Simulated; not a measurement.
**PH4+ (singlet): correlated methods under varied settings at distance P1–H3 = 1.401 Å**

What do other methods and options give for PH4+ (singlet) at this geometry, and how long do they take?

Computed with an electronic-structure code, Gaussian basis. Level: the settings change from run to run.

12 further runs of the same task are left out: 10 that didn't finish, 2 set aside as unsound or not needed.

## Step 1: The system

The geometry derives from a PBE0/def2-TZVP stationary point (not a proven minimum). One bond is set to the value named and the two fragments are kept rigid.

5 atoms, charge 1, spin multiplicity 1.

Atoms are counted from 1 here; the program's logs count them from 0.

Bond lengths: P1–H2 1.401 Å, P1–H3 1.401 Å, P1–H4 1.401 Å, P1–H5 1.401 Å. Angles: H2–P1–H3 109.5°, H2–P1–H4 109.5°, H2–P1–H5 109.5°, H3–P1–H4 109.5°, H3–P1–H5 109.5°, H4–P1–H5 109.5°.

Geometry (Å):

```xyz
5
charge 1, multiplicity 1
P     0.00000    0.00000    0.00000
H     0.80717    0.81028    0.80850
H    -0.81098   -0.80618    0.80880
H    -0.80632    0.80702   -0.81260
H     0.81013   -0.81112   -0.80469
```

## Step 2: CCSDT on RHF/6-31G

The input, in.yaml:

```yaml
crystal:
  periodic: [false, false, false]
  atoms:
    - {symbol: P, position_ang: [0.000000, 0.000000, 0.000000]}
    - {symbol: H, position_ang: [0.807173, 0.810283, 0.808501]}
    - {symbol: H, position_ang: [-0.810979, -0.806178, 0.808796]}
    - {symbol: H, position_ang: [-0.806323, 0.807018, -0.812604]}
    - {symbol: H, position_ang: [0.810129, -0.811123, -0.804693]}
basis:
  gaussian: {orbitals: 6-31G}
total_charge: 1
magnetization: {spin_polarized: false}
correlation: {method: ccsdt, electrons: outside_noble_gas}
scf: {lower_state_search: light}
output: {forces: true}
```

Command:

```
$ dft run in.yaml --threads 1 --pin off --events-out ev --progress --plain --max-ram 2393MiB
```

Log (excerpt; [...] marks lines left out):

```text
Functional definition: HF
  name "HF"
  cite "Fock, Z. Phys. 61, 126 (1930) doi:10.1007/BF01340294"
  parent pbe
[...]
449 factors; integrals over basis functions are off by at most 3.6e-8 eV
[...]
mean field -9325.25392482 eV, -342.6967608530 hartree, gradient 2.5e-6 eV, S^2 0.000000; 0 other end points of the search recorded, 0 dependent functions left out
5 core orbitals not correlated: weight in the atoms' cores, before any rotation towards them, 1.000 or more for the frozen orbitals, at most 0.000 for the correlated occupied ones
reference -9325.25392482 eV, -342.6967608530 hartree; 4, 4 occupied and 12, 12 virtual orbitals, 449 factors
second order -1.83251746 eV of doubles, -0.00000000 eV of singles
cycle   1  -2.27171851 eV  change   -4.4e-1 eV  update   5.2e-2
[...]
cycle   9  -2.50999096 eV  change    5.4e-7 eV  update   5.0e-7
[...]
Total energy: -9327.76391578 eV, -342.7890013196 hartree
Atom 0 at     0.000000     0.000000     0.000000 Å, force    -0.000000     0.000000     0.000004 eV/Å
Atom 1 at     0.807173     0.810283     0.808501 Å, force     0.273991     0.275047     0.274442 eV/Å
Atom 2 at    -0.810979    -0.806178     0.808796 Å, force    -0.275283    -0.273653     0.274542 eV/Å
Atom 3 at    -0.806323     0.807018    -0.812604 Å, force    -0.273705     0.273941    -0.275837 eV/Å
Atom 4 at     0.810129    -0.811123    -0.804693 Å, force     0.274997    -0.275335    -0.273151 eV/Å
Dipole moment:    -0.000000     0.000000     0.000000 e Å
```

Run time: 0.63 s. Hardware: 1 thread of Arm Neoverse V1, shared host.

From the report: correlation -2.5100 eV; T1 0.004; largest double amplitude 0.05.

## Step 3: BCCD(T) on RHF/6-31G

in.yaml, as its differences from that of step 2:

```diff
@@ -12,4 +12,3 @@
 magnetization: {spin_polarized: false}
-correlation: {method: ccsdt, electrons: outside_noble_gas}
-scf: {lower_state_search: light}
+correlation: {method: bccd_t, electrons: all, diis_vectors: 1}
 output: {forces: true}
```

The command is unchanged.

Log (excerpt; [...] marks lines left out):

```text
Functional definition: HF
  name "HF"
  cite "Fock, Z. Phys. 61, 126 (1930) doi:10.1007/BF01340294"
  parent pbe
[...]
268 factors; integrals over basis functions are off by at most 2.2e-4 eV
[...]
mean field -9325.25372286 eV, -342.6967534310 hartree, gradient 2.5e-6 eV, S^2 0.000000; 0 other end points of the search recorded, 0 dependent functions left out
reference -9325.25372286 eV, -342.6967534310 hartree; 9, 9 occupied and 12, 12 virtual orbitals, 268 factors
second order -1.92582974 eV of doubles, -0.00000000 eV of singles
cycle   1  -2.35719362 eV  change   -4.3e-1 eV  update   5.0e-2
[...]
cycle   9  -2.56681841 eV  change    1.5e-5 eV  update   5.1e-6
perturbative correction -0.02464799 eV, -0.0009057971 hartree
[...]
Total energy: -9327.84518926 eV, -342.7919880648 hartree
Atom 0 at     0.000000     0.000000     0.000000 Å, force    -0.000000     0.000000     0.000004 eV/Å
Atom 1 at     0.807173     0.810283     0.808501 Å, force     0.271828     0.272876     0.272276 eV/Å
Atom 2 at    -0.810979    -0.806178     0.808796 Å, force    -0.273110    -0.271493     0.272375 eV/Å
Atom 3 at    -0.806323     0.807018    -0.812604 Å, force    -0.271545     0.271779    -0.273660 eV/Å
Atom 4 at     0.810129    -0.811123    -0.804693 Å, force     0.272827    -0.273162    -0.270996 eV/Å
Dipole moment:    -0.000000     0.000000     0.000000 e Å
```

Run time: 0.46 s. Hardware: 1 thread of Arm Neoverse V1, shared host.

From the report: correlation -2.5915 eV; largest double amplitude 0.05.

## Step 4: MRCISD+Q(relaxed)(2,6)/6-31G

in.yaml, as its differences from that of step 3:

```diff
@@ -11,4 +11,2 @@
 total_charge: 1
-magnetization: {spin_polarized: false}
-correlation: {method: bccd_t, electrons: all, diis_vectors: 1}
-output: {forces: true}
+correlation: {method: fic_mrcisd_q_relaxed, electrons: valence, active_space: {window: {electrons: 2, orbitals: 6}, states: [{multiplicity: 1, weights: [1, 1, 1, 1]}]}}
```

The command is unchanged.

Log (excerpt; [...] marks lines left out):

```text
Functional definition: HF
  name "HF"
  cite "Fock, Z. Phys. 61, 126 (1930) doi:10.1007/BF01340294"
  parent pbe
[...]
449 factors; integrals over basis functions are off by at most 3.6e-8 eV
[...]
mean field -9325.25392482 eV, -342.6967608530 hartree, gradient 2.5e-6 eV, S^2 0.000000; 0 other end points of the search recorded, 0 dependent functions left out
reference -9325.25392482 eV, -342.6967608530 hartree; 9, 9 occupied and 12, 12 virtual orbitals, 449 factors
state -9325.54020358 eV, -342.7072814034 hartree
state -9312.18684663 eV, -342.2165545867 hartree
state -9312.18684583 eV, -342.2165545573 hartree
state -9311.46340171 eV, -342.1899684763 hartree
contracted CI cycle   1: correlation 0.00000000 eV, 0.0000000000 hartree, residual 1.00e1 eV
contracted CI cycle   2: correlation -2.01774656 eV, -0.0741508182 hartree, residual 2.20e0 eV
[...]
contracted CI cycle   7: correlation -2.35199102 eV, -0.0864340758 hartree, residual 8.55e-1 eV
contracted CI cycle   8: correlation -2.35294008 eV, -0.0864689531 hartree, residual 1.12e0 eV
contracted CI cycle   9: correlation -2.35184004 eV, -0.0864285272 hartree, residual 5.41e-2 eV
contracted CI cycle  10: correlation -2.35191924 eV, -0.0864314380 hartree, residual 2.48e-2 eV
contracted CI cycle  11: correlation -2.35193660 eV, -0.0864320757 hartree, residual 1.26e-2 eV
contracted CI cycle  12: correlation -2.35194141 eV, -0.0864322525 hartree, residual 5.17e-3 eV
contracted CI cycle  13: correlation -2.35194217 eV, -0.0864322805 hartree, residual 2.82e-3 eV
contracted CI cycle  14: correlation -2.35194241 eV, -0.0864322893 hartree, residual 1.65e-3 eV
contracted CI cycle  15: correlation -2.35194247 eV, -0.0864322917 hartree, residual 9.14e-4 eV
state -9311.46340171 eV, -342.1899684763 hartree; corrected -9313.99129365 eV, -342.2828667914 hartree
Total energy: -9317.99957837 eV, -342.4301685380 hartree
```

It took 2.2 s on 1 thread of Arm Neoverse V1, shared host.

From the report: 26 determinants; active occupations (of the averaged states) 1.23, 0.25, 0.25, 0.25, 0.01, 0.00.

## Step 5: CCSD(T) on RHF/pcseg-2

in.yaml, as its differences from that of step 4:

```diff
@@ -9,4 +9,6 @@
 basis:
-  gaussian: {orbitals: 6-31G}
+  gaussian: {orbitals: pcseg-2}
 total_charge: 1
-correlation: {method: fic_mrcisd_q_relaxed, electrons: valence, active_space: {window: {electrons: 2, orbitals: 6}, states: [{multiplicity: 1, weights: [1, 1, 1, 1]}]}}
+magnetization: {spin_polarized: false}
+correlation: {method: ccsd_t, electrons: outside_noble_gas}
+scf: {lower_state_search: off}
```

Launched as before.

Log (excerpt; [...] marks lines left out):

```text
Functional definition: HF
  name "HF"
  cite "Fock, Z. Phys. 61, 126 (1930) doi:10.1007/BF01340294"
  parent pbe
[...]
518 factors; integrals over basis functions are off by at most 8.3e-4 eV
[...]
mean field -9328.13857580 eV, -342.8027698212 hartree, gradient 1.9e-6 eV, S^2 0.000000; 0 other end points of the search recorded, 0 dependent functions left out
5 core orbitals not correlated: weight in the atoms' cores, before any rotation towards them, 1.000 or more for the frozen orbitals, at most 0.000 for the correlated occupied ones
reference -9328.13857580 eV, -342.8027698212 hartree; 4, 4 occupied and 81, 81 virtual orbitals, 518 factors
second order -4.27152267 eV of doubles, -0.00000000 eV of singles
cycle   1  -4.85860029 eV  change   -5.9e-1 eV  update   5.1e-2
[...]
cycle   8  -5.06996724 eV  change   -4.1e-7 eV  update   2.8e-6
perturbative correction -0.12354732 eV, -0.0045402803 hartree
Total energy: -9333.33209037 eV, -342.9936279613 hartree
Checks for a lower state left out: stability, starts, cluster_reference, orbital_swaps, neighbouring_geometries, increment
```

Run time: 1.1 s. Hardware: 1 thread of Arm Neoverse V1, shared host.

From the report: correlation -5.1935 eV; T1 0.010; largest double amplitude 0.04.

## Step 6: MRCISD+Q(4,4)/6-31G

in.yaml, as its differences from that of step 5:

```diff
@@ -9,6 +9,4 @@
 basis:
-  gaussian: {orbitals: pcseg-2}
+  gaussian: {orbitals: 6-31G}
 total_charge: 1
-magnetization: {spin_polarized: false}
-correlation: {method: ccsd_t, electrons: outside_noble_gas}
-scf: {lower_state_search: off}
+correlation: {method: fic_mrcisd_q, electrons: valence, active_space: {window: {electrons: 4, orbitals: 4}, states: [{multiplicity: 1, weights: [0.5, 1]}, {multiplicity: 3, weights: [1]}]}}
```

Launched as before.

Log (excerpt; [...] marks lines left out):

```text
Functional definition: HF
  name "HF"
  cite "Fock, Z. Phys. 61, 126 (1930) doi:10.1007/BF01340294"
  parent pbe
[...]
449 factors; integrals over basis functions are off by at most 3.6e-8 eV
[...]
mean field -9325.25392482 eV, -342.6967608530 hartree, gradient 2.5e-6 eV, S^2 0.000000; 0 other end points of the search recorded, 0 dependent functions left out
reference -9325.25392482 eV, -342.6967608530 hartree; 9, 9 occupied and 12, 12 virtual orbitals, 449 factors
state -9325.72453839 eV, -342.7140555828 hartree
state -9312.42620535 eV, -342.2253508575 hartree
contracted CI cycle   1: correlation 0.00000000 eV, 0.0000000000 hartree, residual 9.99e0 eV
contracted CI cycle   2: correlation -1.88241125 eV, -0.0691773376 hartree, residual 1.86e0 eV
contracted CI cycle   3: correlation -1.95877623 eV, -0.0719836986 hartree, residual 4.22e-1 eV
[...]
contracted CI cycle   3: correlation -1.96551457 eV, -0.0722313281 hartree, residual 5.04e-1 eV
contracted CI cycle   4: correlation -1.97774058 eV, -0.0726806256 hartree, residual 3.37e-1 eV
contracted CI cycle   5: correlation -1.98623608 eV, -0.0729928295 hartree, residual 2.84e-1 eV
contracted CI cycle   6: correlation -1.98936159 eV, -0.0731076899 hartree, residual 1.16e-1 eV
contracted CI cycle   7: correlation -1.98983957 eV, -0.0731252555 hartree, residual 4.58e-2 eV
contracted CI cycle   8: correlation -1.98991983 eV, -0.0731282049 hartree, residual 2.22e-2 eV
contracted CI cycle   9: correlation -1.98993616 eV, -0.0731288050 hartree, residual 8.69e-3 eV
contracted CI cycle  10: correlation -1.98993794 eV, -0.0731288704 hartree, residual 2.38e-3 eV
contracted CI cycle  11: correlation -1.98993807 eV, -0.0731288752 hartree, residual 5.81e-4 eV
state -9315.23042028 eV, -342.3284038553 hartree; corrected -9317.36221155 eV, -342.4067457395 hartree
Total energy: -9318.57634363 eV, -342.4513642704 hartree
```

It took 0.91 s on 1 thread of Arm Neoverse V1, shared host.

From the report: 20 determinants; active occupations (of the averaged states) 1.59, 1.55, 0.54, 0.31.

## Step 7: MRCISD+Q(relaxed)(6,5)/6-31G

in.yaml, as its differences from that of step 6:

```diff
@@ -11,2 +11,2 @@
 total_charge: 1
-correlation: {method: fic_mrcisd_q, electrons: valence, active_space: {window: {electrons: 4, orbitals: 4}, states: [{multiplicity: 1, weights: [0.5, 1]}, {multiplicity: 3, weights: [1]}]}}
+correlation: {method: fic_mrcisd_q_relaxed, electrons: outside_noble_gas, active_space: {window: {electrons: 6, orbitals: 5}, states: [{multiplicity: 1, weights: [1, 1, 1, 1]}, {multiplicity: 3, weights: [1]}], root: 3}}
```

Same command.

Log (excerpt; [...] marks lines left out):

```text
Functional definition: HF
  name "HF"
  cite "Fock, Z. Phys. 61, 126 (1930) doi:10.1007/BF01340294"
  parent pbe
[...]
449 factors; integrals over basis functions are off by at most 3.6e-8 eV
[...]
mean field -9325.25392482 eV, -342.6967608530 hartree, gradient 2.5e-6 eV, S^2 0.000000; 0 other end points of the search recorded, 0 dependent functions left out
reference -9325.25392482 eV, -342.6967608530 hartree; 9, 9 occupied and 12, 12 virtual orbitals, 449 factors
state -9325.69949999 eV, -342.7131354386 hartree
state -9312.52289422 eV, -342.2289041079 hartree
state -9312.34500157 eV, -342.2223666737 hartree
state -9311.77690479 eV, -342.2014895018 hartree
contracted CI cycle   1: correlation 0.00000000 eV, 0.0000000000 hartree, residual 1.01e1 eV
contracted CI cycle   2: correlation -1.88009531 eV, -0.0690922283 hartree, residual 2.14e0 eV
[...]
contracted CI cycle   5: correlation -2.11487932 eV, -0.0777203816 hartree, residual 3.37e-1 eV
contracted CI cycle   6: correlation -2.11977147 eV, -0.0779001647 hartree, residual 2.16e-1 eV
contracted CI cycle   7: correlation -2.12136011 eV, -0.0779585463 hartree, residual 9.10e-2 eV
contracted CI cycle   8: correlation -2.12170629 eV, -0.0779712681 hartree, residual 4.80e-2 eV
contracted CI cycle   9: correlation -2.12179341 eV, -0.0779744694 hartree, residual 2.24e-2 eV
contracted CI cycle  10: correlation -2.12180822 eV, -0.0779750140 hartree, residual 8.30e-3 eV
contracted CI cycle  11: correlation -2.12181022 eV, -0.0779750872 hartree, residual 3.32e-3 eV
contracted CI cycle  12: correlation -2.12181057 eV, -0.0779751002 hartree, residual 1.52e-3 eV
contracted CI cycle  13: correlation -2.12181067 eV, -0.0779751037 hartree, residual 8.93e-4 eV
state -9315.08737656 eV, -342.3231470955 hartree; corrected -9317.38605952 eV, -342.4076221364 hartree
Total energy: -9315.48888912 eV, -342.3379024099 hartree
```

It took 2.5 s on 1 thread of Arm Neoverse V1, shared host.

From the report: 52 determinants; active occupations (of the averaged states) 1.80, 1.69, 1.66, 0.55, 0.30.

## Step 8: MRCISD+Q(8,4)/6-31G

in.yaml, as its differences from that of step 7:

```diff
@@ -11,2 +11,2 @@
 total_charge: 1
-correlation: {method: fic_mrcisd_q_relaxed, electrons: outside_noble_gas, active_space: {window: {electrons: 6, orbitals: 5}, states: [{multiplicity: 1, weights: [1, 1, 1, 1]}, {multiplicity: 3, weights: [1]}], root: 3}}
+correlation: {method: fic_mrcisd_q, electrons: outside_noble_gas, active_space: {window: {electrons: 8, orbitals: 4}}}
```

Same command.

Log (excerpt; [...] marks lines left out):

```text
Functional definition: HF
  name "HF"
  cite "Fock, Z. Phys. 61, 126 (1930) doi:10.1007/BF01340294"
  parent pbe
[...]
268 factors; integrals over basis functions are off by at most 2.2e-4 eV
[...]
mean field -9325.25372286 eV, -342.6967534310 hartree, gradient 2.5e-6 eV, S^2 0.000000; 0 other end points of the search recorded, 0 dependent functions left out
reference -9325.25372286 eV, -342.6967534310 hartree; 9, 9 occupied and 12, 12 virtual orbitals, 268 factors
state -9325.25372286 eV, -342.6967534310 hartree
contracted CI cycle   1: correlation 0.00000000 eV, 0.0000000000 hartree, residual 1.09e1 eV
contracted CI cycle   2: correlation -2.29598520 eV, -0.0843759000 hartree, residual 1.98e0 eV
contracted CI cycle   3: correlation -2.38758423 eV, -0.0877421019 hartree, residual 4.06e-1 eV
contracted CI cycle   4: correlation -2.39105299 eV, -0.0878695767 hartree, residual 8.73e-2 eV
contracted CI cycle   5: correlation -2.39122204 eV, -0.0878757893 hartree, residual 2.06e-2 eV
contracted CI cycle   6: correlation -2.39123190 eV, -0.0878761516 hartree, residual 5.40e-3 eV
contracted CI cycle   7: correlation -2.39123248 eV, -0.0878761728 hartree, residual 1.00e-3 eV
state -9325.25372286 eV, -342.6967534310 hartree; corrected -9327.77833617 eV, -342.7895312590 hartree
Total energy: -9327.77833617 eV, -342.7895312590 hartree
```

Wall time 0.33 s (1 thread of Arm Neoverse V1, shared host).

From the report: 1 determinant; active occupations 2.00, 2.00, 2.00, 2.00.

## Step 9: BCCD(T) on UHF/6-31G

in.yaml, as its differences from that of step 8:

```diff
@@ -11,2 +11,5 @@
 total_charge: 1
-correlation: {method: fic_mrcisd_q, electrons: outside_noble_gas, active_space: {window: {electrons: 8, orbitals: 4}}}
+magnetization: {spin_polarized: true, initial_magnetization: 0}
+hamiltonian: {pseudopotentials: {relativity: scalar}}
+correlation: {method: bccd_t, electrons: all, diis_vectors: 1}
+output: {forces: true}
```

Same command.

Log (excerpt; [...] marks lines left out):

```text
Functional definition: HF
  name "HF"
  cite "Fock, Z. Phys. 61, 126 (1930) doi:10.1007/BF01340294"
  parent pbe
[...]
271 factors; integrals over basis functions are off by at most 2.2e-4 eV
[...]
mean field -9345.17477605 eV, -343.4288386328 hartree, gradient 1.7e-6 eV, S^2 0.000000; 0 other end points of the search recorded, 0 dependent functions left out
reference -9345.17477605 eV, -343.4288386328 hartree; 9, 9 occupied and 12, 12 virtual orbitals, 271 factors
second order -1.92327926 eV of doubles, -0.00000000 eV of singles
cycle   1  -2.35508839 eV  change   -4.3e-1 eV  update   5.0e-2
[...]
cycle  10  -2.56493484 eV  change    2.1e-6 eV  update   2.1e-6
perturbative correction -0.02463556 eV, -0.0009053400 hartree
[...]
Total energy: -9347.76434645 eV, -343.5240035897 hartree
Relativity: scalar
Atom 0 at     0.000000     0.000000     0.000000 Å, force    -0.000000     0.000000     0.000005 eV/Å
Atom 1 at     0.807173     0.810283     0.808501 Å, force     0.261581     0.262589     0.262011 eV/Å
Atom 2 at    -0.810979    -0.806178     0.808796 Å, force    -0.262814    -0.261258     0.262107 eV/Å
Atom 3 at    -0.806323     0.807018    -0.812604 Å, force    -0.261309     0.261534    -0.263343 eV/Å
Atom 4 at     0.810129    -0.811123    -0.804693 Å, force     0.262542    -0.262864    -0.260780 eV/Å
Dipole moment:    -0.000000     0.000000     0.000000 e Å
```

It took 1.1 s on 1 thread of Arm Neoverse V1, shared host.

From the report: ⟨S²⟩ of the determinant 0.000 (pure singlet: 0.00); correlation -2.5896 eV; largest double amplitude 0.05.

## Step 10: CCSDT(Q)/B on RHF/6-31G

in.yaml, as its differences from that of step 9:

```diff
@@ -11,5 +11,4 @@
 total_charge: 1
-magnetization: {spin_polarized: true, initial_magnetization: 0}
-hamiltonian: {pseudopotentials: {relativity: scalar}}
-correlation: {method: bccd_t, electrons: all, diis_vectors: 1}
-output: {forces: true}
+magnetization: {spin_polarized: false}
+hamiltonian: {pseudopotentials: {relativity: none}}
+correlation: {method: ccsdt_q_b, electrons: outside_noble_gas, diis_vectors: 1}
```

Launched as before.

Log (excerpt; [...] marks lines left out):

```text
Functional definition: HF
  name "HF"
  cite "Fock, Z. Phys. 61, 126 (1930) doi:10.1007/BF01340294"
  parent pbe
[...]
449 factors; integrals over basis functions are off by at most 3.6e-8 eV
[...]
mean field -9325.25392482 eV, -342.6967608530 hartree, gradient 2.5e-6 eV, S^2 0.000000; 0 other end points of the search recorded, 0 dependent functions left out
5 core orbitals not correlated: weight in the atoms' cores, before any rotation towards them, 1.000 or more for the frozen orbitals, at most 0.000 for the correlated occupied ones
reference -9325.25392482 eV, -342.6967608530 hartree; 4, 4 occupied and 12, 12 virtual orbitals, 449 factors
second order -1.83251746 eV of doubles, -0.00000000 eV of singles
cycle   1  -2.27171851 eV  change   -4.4e-1 eV  update   5.2e-2
[...]
cycle  13  -2.50999077 eV  change   -5.8e-7 eV  update   1.6e-7
perturbative correction -0.00073868 eV, -0.0000271459 hartree
Total energy: -9327.76465427 eV, -342.7890284585 hartree
```

Wall time 0.57 s (1 thread of Arm Neoverse V1, shared host).

From the report: correlation -2.5107 eV; T1 0.004; largest double amplitude 0.05.

## Step 11: The runs in one table


| level | correlated | functions | energy (eV) | from FCI (meV) | time |
| --- | --- | --- | --- | --- | --- |
| CCSDT on RHF/6-31G | outside noble gas | 21 | -9327.7639 | 0.9 | 0.63 s |
| BCCD(T) on RHF/6-31G | all | 21 | -9327.8452 |  | 0.46 s |
| MRCISD+Q(relaxed)(2,6)/6-31G (mean of several states) | valence | 21 | -9317.9996 |  | 2.2 s |
| CCSD(T) on RHF/pcseg-2 | outside noble gas | 90 | -9333.3321 |  | 1.1 s |
| MRCISD+Q(4,4)/6-31G (mean of several states) | valence | 21 | -9318.5763 |  | 0.91 s |
| MRCISD+Q(relaxed)(6,5)/6-31G (excited root 3 of an average) | outside noble gas | 21 | -9315.4889 |  | 2.5 s |
| MRCISD+Q(8,4)/6-31G | outside noble gas | 21 | -9327.7783 | -13.6 | 0.33 s |
| BCCD(T) on UHF/6-31G (relativity set) | all | 21 | -9347.7643 |  | 1.1 s |
| CCSDT(Q)/B on RHF/6-31G | outside noble gas | 21 | -9327.7647 |  | 0.57 s |

## Step 12: Outcome

```
quantity                                                               value
    runs                                                                   9
quickest                                         MRCISD+Q(8,4)/6-31G, 0.33 s
 slowest  MRCISD+Q(relaxed)(6,5)/6-31G (excited root 3 of an average), 2.5 s
```

What this shows: Total energies in different bases, with other cores or another treatment of relativity can't be set against each other. MRCISD+Q(relaxed)(6,5)/6-31G (excited root 3 of an average) took 8 times as long as MRCISD+Q(8,4)/6-31G; the jobs differ in more than the method. Among the correlated runs with a miss given, it spans -14 to +1 meV.
